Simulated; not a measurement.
# Tert-butanol (C4H10O): single points with varied inputs

How do the results and run time of tert-butanol (C4H10O) respond when the settings are drawn wide?

Method: the settings change from run to run; program: unnamed code, Gaussian basis.

**1. The relaxed structure**

The geometry comes from an earlier relaxation with PBE0-D4 in a triple-zeta def2 set; it is a stationary point, not always the lowest conformer.

SMILES `CC(C)(C)O`, 15 atoms, charge 0, spin multiplicity 1.

Atoms are counted from 1 here; the program's logs count them from 0.

Bond lengths: C1–C2 1.523 Å, C1–H6 1.092 Å, C1–H7 1.095 Å, C1–H8 1.093 Å, C2–C3 1.517 Å, C2–C4 1.523 Å, C2–O5 1.426 Å, C3–H9 1.092 Å, C3–H10 1.092 Å, C3–H11 1.092 Å, C4–H12 1.093 Å, C4–H13 1.092 Å, C4–H14 1.095 Å, O5–H15 0.961 Å. Angles: C2–C1–H6 110.2°, C2–C1–H7 110.7°, C2–C1–H8 111.3°, H6–C1–H7 108.3°, H6–C1–H8 108.6°, H7–C1–H8 107.7°, C1–C2–C3 110.7°, C1–C2–C4 110.7°, C1–C2–O5 109.7°, C3–C2–C4 110.7°, C3–C2–O5 105.2°, C4–C2–O5 109.7°, C2–C3–H9 110.2°, C2–C3–H10 110.2°, C2–C3–H11 110.8°, H9–C3–H10 108.3°, H9–C3–H11 108.7°, H10–C3–H11 108.7° and more.

**2. r2SCAN/aug-cc-pVDZ**

Set apart from the defaults: multiplicity 3, a point charge of 0.50 e beside it, rVV10 dispersion, relativity set to scalar, high accuracy.

Input file in.yaml:

```yaml
crystal:
  periodic: [false, false, false]
  atoms:
    - {symbol: C, position_ang: [-1.254383, 0.485464, 0.515845]}
    - {symbol: C, position_ang: [0.134154, 0.198266, -0.039333]}
    - {symbol: C, position_ang: [1.035779, -0.375183, 1.037960]}
    - {symbol: C, position_ang: [0.052221, -0.744503, -1.232352]}
    - {symbol: O, position_ang: [0.755618, 1.419980, -0.434421]}
    - {symbol: H, position_ang: [-1.189118, 1.187557, 1.349414]}
    - {symbol: H, position_ang: [-1.895675, 0.925359, -0.254466]}
    - {symbol: H, position_ang: [-1.737848, -0.429150, 0.867774]}
    - {symbol: H, position_ang: [1.114268, 0.322190, 1.874217]}
    - {symbol: H, position_ang: [2.037635, -0.545887, 0.639256]}
    - {symbol: H, position_ang: [0.641009, -1.323089, 1.409051]}
    - {symbol: H, position_ang: [-0.380750, -1.706825, -0.948469]}
    - {symbol: H, position_ang: [1.048330, -0.918840, -1.643932]}
    - {symbol: H, position_ang: [-0.575295, -0.317094, -2.020813]}
    - {symbol: H, position_ang: [0.214055, 1.821755, -1.119722]}
basis:
  gaussian: {orbitals: aug-cc-pVDZ, point_charges: [{charge: 0.50, position_ang: [5.189, 0.901, -0.596]}]}
magnetization: {spin_polarized: true, initial_magnetization: 2}
hamiltonian: {xc: {name: r2SCAN}, dispersion: rvv10, pseudopotentials: {relativity: scalar}}
accuracy: high
output: {forces: true}
```

Launch:

```bash
$ dft run in.yaml --threads 4 --pin off --events-out ev --progress --plain --max-ram 10444MiB
```

Log:

```text
Functional definition: r2SCAN+rVV10
  name "r2SCAN+rVV10"
  cite "Furness, Kaplan, Ning, Perdew & Sun, J. Phys. Chem. Lett. 11, 8208 (2020) doi:10.1021/acs.jpclett.0c02405"
  cite "Furness, Kaplan, Ning, Perdew & Sun, J. Phys. Chem. Lett. 11, 9248 (2020) doi:10.1021/acs.jpclett.0c03077"
  cite "Vydrov & Van Voorhis, J. Chem. Phys. 133, 244103 (2010) doi:10.1063/1.3521275"
  cite "Sabatini, Gorni & de Gironcoli, Phys. Rev. B 87, 041108(R) (2013) doi:10.1103/PhysRevB.87.041108"
  cite "Ning et al., Phys. Rev. B 106, 075422 (2022) doi:10.1103/PhysRevB.106.075422"
  parent "r2scan"
  parameter k0 = 0.174
  parameter k1 = 0.065
  parameter a1 = 4.9479
  exchange = r2scan_x(k0 = k0, k1 = k1, a1 = a1)
  correlation = r2scan_c + rvv10(11.95, 0.0093)
4047 factors; integrals over basis functions are off by at most 3.6e-9 eV
mean field evaluation 1: about -6329.0779 eV, gradient 6.2e1 eV
mean field evaluation 2: about -6249.5002 eV, gradient 1.3e2 eV
mean field evaluation 4: about -6348.1448 eV, gradient 2.5e1 eV
mean field evaluation 8: about -6350.8395 eV, gradient 6.2e-1 eV
mean field evaluation 16: about -6350.8404 eV, gradient 8.2e-3 eV
mean field evaluation 32: about -6350.8404 eV, gradient 8.1e-8 eV
mean field evaluation 64: about -6349.2999 eV, gradient 5.0e-1 eV
mean field -6350.84039712 eV, -233.3890798400 hartree, gradient 8.7e-8 eV, S^2 2.004465; 4 other end points of the search recorded, 0 dependent functions left out
the calculation of the forces begins
reference -6350.84042094 eV, -233.3890807152 hartree; 22, 20 occupied and 183, 185 virtual orbitals, 4047 factors
Total energy: -6350.84042094 eV, -233.3890807152 hartree
Relativity: scalar
Atom 0 at    -1.254383     0.485464     0.515845 Å, force    -1.371999     0.950143    -0.161081 eV/Å
Atom 1 at     0.134154     0.198266    -0.039333 Å, force     2.178643    -0.135831     1.797927 eV/Å
Atom 2 at     1.035779    -0.375183     1.037960 Å, force    -0.002779    -0.116851    -0.023869 eV/Å
Atom 3 at     0.052221    -0.744503    -1.232352 Å, force    -0.205169    -0.155553    -1.753332 eV/Å
Atom 4 at     0.755618     1.419980    -0.434421 Å, force     0.684358    -1.854005     1.894510 eV/Å
Atom 5 at    -1.189118     1.187557     1.349414 Å, force     0.175385     0.121804     0.098952 eV/Å
Atom 6 at    -1.895675     0.925359    -0.254466 Å, force    -0.099928     0.102353    -0.135980 eV/Å
Atom 7 at    -1.737848    -0.429150     0.867774 Å, force     0.322479    -0.482230    -0.072131 eV/Å
Atom 8 at     1.114268     0.322190     1.874217 Å, force     0.043008     0.118970     0.185151 eV/Å
Atom 9 at     2.037635    -0.545887     0.639256 Å, force     0.276747     0.183183    -0.126206 eV/Å
Atom 10 at     0.641009    -1.323089     1.409051 Å, force    -0.187250    -0.211455     0.033009 eV/Å
Atom 11 at    -0.380750    -1.706825    -0.948469 Å, force    -0.182179    -0.046737     0.599106 eV/Å
Atom 12 at     1.048330    -0.918840    -1.643932 Å, force     0.254694     0.111927     0.050388 eV/Å
Atom 13 at    -0.575295    -0.317094    -2.020813 Å, force    -0.072505     0.085733    -0.149456 eV/Å
Atom 14 at     0.214055     1.821755    -1.119722 Å, force    -1.542427     1.423896    -2.248643 eV/Å
Dipole moment:    -2.012022    -0.438097     0.444057 e Å
```

It took 2.5 min on 4 threads of Arm Neoverse V1, shared host; peak memory 1.8 GiB.

Largest force 3.076 eV/Å, dipole 10.12 D, ⟨S²⟩ 2.004.

**3. HSE06/def2-TZVPD**

Changes to in.yaml since step 2:

```diff
@@ -19,6 +19,4 @@
 basis:
-  gaussian: {orbitals: aug-cc-pVDZ, point_charges: [{charge: 0.50, position_ang: [5.189, 0.901, -0.596]}]}
-magnetization: {spin_polarized: true, initial_magnetization: 2}
-hamiltonian: {xc: {name: r2SCAN}, dispersion: rvv10, pseudopotentials: {relativity: scalar}}
-accuracy: high
+  gaussian: {orbitals: def2-TZVPD}
+hamiltonian: {xc: {name: HSE06}}
 output: {forces: true}
```

The command is unchanged.

Log:

```text
Functional definition: HSE06
  name "HSE06"
  cite "Heyd, Scuseria & Ernzerhof, J. Chem. Phys. 118, 8207 (2003) doi:10.1063/1.1564060"
  cite "Krukau, Vydrov, Izmaylov & Scuseria, J. Chem. Phys. 125, 224106 (2006) doi:10.1063/1.2404663"
  cite "Heyd & Scuseria, J. Chem. Phys. 120, 7274 (2004) doi:10.1063/1.1668634"
  cite "Ernzerhof & Perdew, J. Chem. Phys. 109, 3313 (1998) doi:10.1063/1.476928"
  cite "Perdew, Burke & Ernzerhof, Phys. Rev. Lett. 77, 3865 (1996) doi:10.1103/PhysRevLett.77.3865"
  parent pbe
  parameter a = 0.25
  parameter omega = 0.11/bohr
  # The whole range is PBE's own exchange, as in plane waves. The composition of these papers is wPBEh.
  exchange = pbe_x - a*pbe_x_sr(omega) + a*exact_x_sr(omega)
  correlation = pbe_c
1390 factors; their error is unknown
227 factors; integrals over basis functions are off by at most 2.7e-7 eV
mean field evaluation 1: about -6339.7099 eV, gradient 7.9e1 eV
mean field evaluation 2: about -6326.5985 eV, gradient 1.1e2 eV
mean field evaluation 4: about -6353.1379 eV, gradient 5.9e0 eV
mean field evaluation 8: about -6353.1706 eV, gradient 7.0e-1 eV
mean field evaluation 16: about -6353.1713 eV, gradient 2.0e-5 eV
mean field -6353.17130420 eV, -233.4747390952 hartree, gradient 2.1e-5 eV, S^2 0.000000; 0 other end points of the search recorded, 0 dependent functions left out
the calculation of the forces begins
reference -6353.17135994 eV, -233.4747411435 hartree; 21, 21 occupied and 257, 257 virtual orbitals, 1390 factors
Total energy: -6353.17135994 eV, -233.4747411435 hartree
Atom 0 at    -1.254383     0.485464     0.515845 Å, force    -0.016031     0.005865     0.008116 eV/Å
Atom 1 at     0.134154     0.198266    -0.039333 Å, force    -0.004393    -0.026047     0.014493 eV/Å
Atom 2 at     1.035779    -0.375183     1.037960 Å, force     0.007986    -0.005671     0.009786 eV/Å
Atom 3 at     0.052221    -0.744503    -1.232352 Å, force     0.001539    -0.010353    -0.015331 eV/Å
Atom 4 at     0.755618     1.419980    -0.434421 Å, force     0.004344     0.021204    -0.011070 eV/Å
Atom 5 at    -1.189118     1.187557     1.349414 Å, force    -0.003656     0.004169     0.006718 eV/Å
Atom 6 at    -1.895675     0.925359    -0.254466 Å, force    -0.006048     0.003632    -0.003088 eV/Å
Atom 7 at    -1.737848    -0.429150     0.867774 Å, force    -0.001893    -0.005750     0.001190 eV/Å
Atom 8 at     1.114268     0.322190     1.874217 Å, force     0.002618     0.001834     0.010934 eV/Å
Atom 9 at     2.037635    -0.545887     0.639256 Å, force     0.010048    -0.005208     0.000898 eV/Å
Atom 10 at     0.641009    -1.323089     1.409051 Å, force     0.001141    -0.004827     0.004432 eV/Å
Atom 11 at    -0.380750    -1.706825    -0.948469 Å, force    -0.002895    -0.004774     0.002608 eV/Å
Atom 12 at     1.048330    -0.918840    -1.643932 Å, force     0.005358    -0.004290    -0.005397 eV/Å
Atom 13 at    -0.575295    -0.317094    -2.020813 Å, force    -0.003180     0.000871    -0.006928 eV/Å
Atom 14 at     0.214055     1.821755    -1.119722 Å, force     0.005062     0.029345    -0.017361 eV/Å
Dipole moment:    -0.274199    -0.148141    -0.100037 e Å
```

Run time: 6.5 s. Hardware: 4 threads of Arm Neoverse V1, shared host; peak memory 0.92 GiB.

Largest force 0.034 eV/Å, dipole 1.57 D.

**4. PBE-QIDH/ANO-RCC-VTZP**

Options: unrestricted orbitals, atoms shaken by 0.03 Å, density fitting with cc-pVTZ-jkfit, a grid of angular degree 23, high accuracy, the search for lower states set to light.

Input file in.yaml:

```yaml
crystal:
  periodic: [false, false, false]
  atoms:
    - {symbol: C, position_ang: [-1.227937, 0.471229, 0.480038]}
    - {symbol: C, position_ang: [0.144389, 0.157720, -0.087745]}
    - {symbol: C, position_ang: [0.991720, -0.405914, 1.053741]}
    - {symbol: C, position_ang: [0.046262, -0.735176, -1.219872]}
    - {symbol: O, position_ang: [0.751999, 1.407451, -0.435992]}
    - {symbol: H, position_ang: [-1.202945, 1.192044, 1.335642]}
    - {symbol: H, position_ang: [-1.929796, 0.935916, -0.326384]}
    - {symbol: H, position_ang: [-1.680272, -0.387786, 0.877095]}
    - {symbol: H, position_ang: [1.099531, 0.290564, 1.895642]}
    - {symbol: H, position_ang: [2.043703, -0.512030, 0.614072]}
    - {symbol: H, position_ang: [0.654363, -1.371871, 1.436962]}
    - {symbol: H, position_ang: [-0.380712, -1.761402, -0.893682]}
    - {symbol: H, position_ang: [1.008994, -0.931287, -1.623245]}
    - {symbol: H, position_ang: [-0.634009, -0.350418, -1.977850]}
    - {symbol: H, position_ang: [0.233705, 1.879833, -1.088506]}
basis:
  gaussian: {orbitals: ANO-RCC-VTZP, fitting: {mean_field: cc-pVTZ-jkfit}, final_grid: {core_spheres: 8, valence_spheres: 7, degree: 23}}
magnetization: {spin_polarized: true, initial_magnetization: 0}
hamiltonian: {xc: {name: PBE-QIDH}}
accuracy: high
scf: {lower_state_search: light}
```

Same command.

Log:

```text
Functional definition: PBE-QIDH
  name "PBE-QIDH"
  cite "Brémond, Sancho-García, Pérez-Jiménez & Adamo, J. Chem. Phys. 141, 031101 (2014) doi:10.1063/1.4890314"
  cite "Perdew, Burke & Ernzerhof, Phys. Rev. Lett. 77, 3865 (1996) doi:10.1103/PhysRevLett.77.3865"
  parameter a = 3^(-1/3)
  parameter c = 1/3
  exchange = (1 - a)*pbe_x + a*exact_x
  correlation = (1 - c)*pbe_c + c*(mp2_os + mp2_ss)
695 factors; integrals over basis functions are off by at most 3.9e-1 eV
mean field evaluation 1: about -6339.7384 eV, gradient 3.7e1 eV
mean field evaluation 2: about -6339.7406 eV, gradient 3.7e1 eV
mean field evaluation 4: about -6345.9164 eV, gradient 3.5e0 eV
mean field evaluation 8: about -6345.9671 eV, gradient 7.5e-2 eV
mean field evaluation 16: about -6345.9672 eV, gradient 2.7e-6 eV
mean field -6345.96716946 eV, -233.2099920266 hartree, gradient 3.7e-8 eV, S^2 0.000000; 0 other end points of the search recorded, 0 dependent functions left out
5 core orbitals not correlated: weight in the atoms' cores, before any rotation towards them, 1.000 or more for the frozen orbitals, at most 0.000 for the correlated occupied ones
reference -6345.96717158 eV, -233.2099921046 hartree; 16, 16 occupied and 269, 269 virtual orbitals, 695 factors
second order -29.39462790 eV of doubles, -0.00000000 eV of singles
Total energy: -6355.76538088 eV, -233.5700696550 hartree
Relativity: scalar
```

It took 8.5 s on 4 threads of Arm Neoverse V1, shared host; peak memory 0.75 GiB.

⟨S²⟩ 0.000.

**5. r2SCAN/cc-pVTZ**

Set apart from the defaults: atoms shaken by 0.08 Å, D3(BJ) dispersion.

Input file in.yaml:

```yaml
crystal:
  periodic: [false, false, false]
  atoms:
    - {symbol: C, position_ang: [-1.256127, 0.489012, 0.418226]}
    - {symbol: C, position_ang: [0.222728, 0.256953, -0.024590]}
    - {symbol: C, position_ang: [0.969818, -0.433823, 1.154862]}
    - {symbol: C, position_ang: [0.046034, -0.838484, -1.154902]}
    - {symbol: O, position_ang: [0.794284, 1.551782, -0.469769]}
    - {symbol: H, position_ang: [-1.197159, 1.079466, 1.414453]}
    - {symbol: H, position_ang: [-1.820464, 1.005036, -0.205776]}
    - {symbol: H, position_ang: [-1.755151, -0.462006, 0.878178]}
    - {symbol: H, position_ang: [1.018661, 0.415094, 1.904988]}
    - {symbol: H, position_ang: [2.162359, -0.647691, 0.596529]}
    - {symbol: H, position_ang: [0.738229, -1.267892, 1.439384]}
    - {symbol: H, position_ang: [-0.406166, -1.686755, -0.897915]}
    - {symbol: H, position_ang: [0.984647, -0.801275, -1.687976]}
    - {symbol: H, position_ang: [-0.537776, -0.258630, -2.016682]}
    - {symbol: H, position_ang: [0.205681, 1.911117, -0.988786]}
basis:
  gaussian: {orbitals: cc-pVTZ}
hamiltonian: {xc: {name: r2SCAN}, dispersion: d3bj}
output: {forces: true}
```

Launched as before.

Log:

```text
Warning: the engine holds no damping parameters fitted to this dispersion correction and functional, so the run takes those fitted to r2scan beside the three-body term, which d3bj leaves out (hamiltonian.dispersion, under Limitations)
Functional definition: r2SCAN
  name "r2SCAN"
  cite "Furness, Kaplan, Ning, Perdew & Sun, J. Phys. Chem. Lett. 11, 8208 (2020) doi:10.1021/acs.jpclett.0c02405"
  cite "Furness, Kaplan, Ning, Perdew & Sun, J. Phys. Chem. Lett. 11, 9248 (2020) doi:10.1021/acs.jpclett.0c03077"
  parent r2scan
  parameter k0 = 0.174
  parameter k1 = 0.065
  parameter a1 = 4.9479
  exchange = r2scan_x(k0 = k0, k1 = k1, a1 = a1)
  correlation = r2scan_c
1423 factors; their error is unknown
mean field evaluation 1: about -6338.0895 eV, gradient 8.5e1 eV
mean field evaluation 2: about -6324.5645 eV, gradient 1.1e2 eV
mean field evaluation 4: about -6353.7495 eV, gradient 4.9e0 eV
mean field evaluation 8: about -6353.8119 eV, gradient 1.3e-1 eV
mean field evaluation 16: about -6353.7751 eV, gradient 1.0e-2 eV
mean field -6353.77509025 eV, -233.4969278233 hartree, gradient 1.6e-5 eV, S^2 0.000000; 0 other end points of the search recorded, 0 dependent functions left out
the calculation of the forces begins
reference -6353.77510215 eV, -233.4969282607 hartree; 21, 21 occupied and 269, 269 virtual orbitals, 1423 factors
Total energy: -6353.85984029 eV, -233.5000423299 hartree
Atom 0 at    -1.256127     0.489012     0.418226 Å, force     2.911681    -2.233208     6.777347 eV/Å
Atom 1 at     0.222728     0.256953    -0.024590 Å, force    -2.766893    -2.065436    -0.114224 eV/Å
Atom 2 at     0.969818    -0.433823     1.154862 Å, force     6.886549    11.781615    -5.626001 eV/Å
Atom 3 at     0.046034    -0.838484    -1.154902 Å, force     1.705063     7.699494    -3.484693 eV/Å
Atom 4 at     0.794284     1.551782    -0.469769 Å, force     4.857578    -5.354731     5.213765 eV/Å
Atom 5 at    -1.197159     1.079466     1.414453 Å, force    -0.155459    -0.273799    -1.504655 eV/Å
Atom 6 at    -1.820464     1.005036    -0.205776 Å, force    -2.693254     2.011008    -3.105675 eV/Å
Atom 7 at    -1.755151    -0.462006     0.878178 Å, force     0.768913     1.311208    -1.568178 eV/Å
Atom 8 at     1.018661     0.415094     1.904988 Å, force     0.482653    -1.531469    -0.270007 eV/Å
Atom 9 at     2.162359    -0.647691     0.596529 Å, force    -3.130892     0.853649     2.079716 eV/Å
Atom 10 at     0.738229    -1.267892     1.439384 Å, force    -3.428230    -8.939971     3.075817 eV/Å
Atom 11 at    -0.406166    -1.686755    -0.897915 Å, force    -1.427268    -3.422066     1.063106 eV/Å
Atom 12 at     0.984647    -0.801275    -1.687976 Å, force     0.707374    -1.339631     0.115211 eV/Å
Atom 13 at    -0.537776    -0.258630    -2.016682 Å, force     0.295621    -1.422268     1.693912 eV/Å
Atom 14 at     0.205681     1.911117    -0.988786 Å, force    -5.013436     2.925604    -4.345439 eV/Å
Dipole moment:    -0.313513    -0.144095    -0.052628 e Å
```

Run time: 6 s. Hardware: 4 threads of Arm Neoverse V1, shared host; peak memory 0.53 GiB.

Largest force 14.761 eV/Å, dipole 1.68 D.

**6. B97M-V/aug-cc-pVTZ**

Set apart from the defaults: atoms shaken by 0.03 Å.

Input file in.yaml:

```yaml
crystal:
  periodic: [false, false, false]
  atoms:
    - {symbol: C, position_ang: [-1.254861, 0.504803, 0.475813]}
    - {symbol: C, position_ang: [0.092848, 0.168977, 0.002940]}
    - {symbol: C, position_ang: [1.022267, -0.412236, 0.961994]}
    - {symbol: C, position_ang: [0.050069, -0.720709, -1.206299]}
    - {symbol: O, position_ang: [0.754494, 1.421072, -0.496884]}
    - {symbol: H, position_ang: [-1.162693, 1.128662, 1.337487]}
    - {symbol: H, position_ang: [-1.854434, 1.003031, -0.248603]}
    - {symbol: H, position_ang: [-1.706066, -0.419824, 0.848406]}
    - {symbol: H, position_ang: [1.090183, 0.390405, 1.943620]}
    - {symbol: H, position_ang: [2.057845, -0.561260, 0.650209]}
    - {symbol: H, position_ang: [0.617835, -1.327612, 1.420573]}
    - {symbol: H, position_ang: [-0.413524, -1.740569, -0.896975]}
    - {symbol: H, position_ang: [1.000494, -0.940703, -1.685023]}
    - {symbol: H, position_ang: [-0.554676, -0.287926, -1.993946]}
    - {symbol: H, position_ang: [0.193718, 1.791446, -1.148672]}
basis:
  gaussian: {orbitals: aug-cc-pVTZ}
hamiltonian: {xc: {name: B97M-V}}
output: {forces: true}
```

Launched as before.

Log:

```text
Functional definition: B97M-V
  name "B97M-V"
  cite "Mardirossian & Head-Gordon, J. Chem. Phys. 142, 074111 (2015) doi:10.1063/1.4907719"
  cite "Becke, J. Chem. Phys. 107, 8554 (1997) doi:10.1063/1.475007"
  cite "Vydrov & Van Voorhis, J. Chem. Phys. 133, 244103 (2010) doi:10.1063/1.3521275"
  # Of w^i u^j: cxij and so on, Table III.
  parameter cx00 = 1.000
  parameter cx01 = 1.308
  parameter cx02 = 1.901
  parameter cx10 = 0.416
  parameter cx11 = 3.070
  parameter css00 = 1.000
  parameter css02 = -1.855
  parameter css10 = -5.668
  parameter css32 = -20.497
  parameter css42 = -20.364
  parameter cos00 = 1.000
  parameter cos01 = 1.573
  parameter cos03 = -6.298
  parameter cos10 = 2.535
  parameter cos32 = -6.427
  parameter b = 6.0
  parameter c = 0.01
  gx(w, u) = cx00 + cx01*u + cx02*u^2 + (cx10 + cx11*u)*w
  gss(w, u) = css00 + css02*u^2 + css10*w + (css32*w^3 + css42*w^4)*u^2
  gos(w, u) = cos00 + cos01*u + cos03*u^3 + cos10*w + cos32*w^3*u^2
  exchange = spin_sum(e_x_unif_s*gx(b97_w, b97_u_x))
  correlation = spin_sum(e_c_pw_mod_same_spin*gss(b97_w, b97_u_same))
      + integral(e_c_pw_mod_opposite_spin*gos(b97_w_opposite, b97_u_opposite)) + vv10(b, c)
1647 factors; their error is unknown
mean field evaluation 1: about -6342.2959 eV, gradient 8.7e1 eV
mean field evaluation 2: about -6297.6872 eV, gradient 1.6e2 eV
mean field evaluation 4: about -6359.5045 eV, gradient 1.3e1 eV
mean field evaluation 8: about -6359.8088 eV, gradient 5.0e-1 eV
mean field evaluation 16: about -6359.7595 eV, gradient 5.5e-4 eV
mean field -6359.75951808 eV, -233.7168514898 hartree, gradient 7.1e-5 eV, S^2 0.000000; 0 other end points of the search recorded, 0 dependent functions left out
the calculation of the forces begins
reference -6359.75961435 eV, -233.7168550276 hartree; 21, 21 occupied and 439, 439 virtual orbitals, 1647 factors
Total energy: -6359.75961435 eV, -233.7168550276 hartree
Atom 0 at    -1.254861     0.504803     0.475813 Å, force    -0.123164    -0.945925     1.567696 eV/Å
Atom 1 at     0.092848     0.168977     0.002940 Å, force     1.712363     1.386500    -3.297769 eV/Å
Atom 2 at     1.022267    -0.412236     0.961994 Å, force     0.610682     1.792598     4.960961 eV/Å
Atom 3 at     0.050069    -0.720709    -1.206299 Å, force    -1.193708    -2.407589    -0.161404 eV/Å
Atom 4 at     0.754494     1.421072    -0.496884 Å, force     0.520101    -1.109069     1.711523 eV/Å
Atom 5 at    -1.162693     1.128662     1.337487 Å, force    -0.044741     0.590905     0.480376 eV/Å
Atom 6 at    -1.854434     1.003031    -0.248603 Å, force    -0.422562     0.046845    -0.568328 eV/Å
Atom 7 at    -1.706066    -0.419824     0.848406 Å, force    -0.391807     0.243934    -0.338752 eV/Å
Atom 8 at     1.090183     0.390405     1.943620 Å, force    -0.036909    -2.176143    -2.575340 eV/Å
Atom 9 at     2.057845    -0.561260     0.650209 Å, force    -0.528935     0.073078    -0.296028 eV/Å
Atom 10 at     0.617835    -1.327612     1.420573 Å, force     0.251569     0.300166    -0.381596 eV/Å
Atom 11 at    -0.413524    -1.740569    -0.896975 Å, force     0.643155     1.627115    -0.734019 eV/Å
Atom 12 at     1.000494    -0.940703    -1.685023 Å, force     0.192216     0.175146     0.508149 eV/Å
Atom 13 at    -0.554676    -0.287926    -1.993946 Å, force    -0.374644    -0.025249    -0.008540 eV/Å
Atom 14 at     0.193718     1.791446    -1.148672 Å, force    -0.813615     0.427687    -0.866929 eV/Å
Dipole moment:    -0.301229    -0.190097    -0.078497 e Å
```

Run time: 26 s. Hardware: 4 threads of Arm Neoverse V1, shared host; peak memory 1.1 GiB.

Largest force 5.310 eV/Å, dipole 1.75 D.

[end of part 1 of 2]
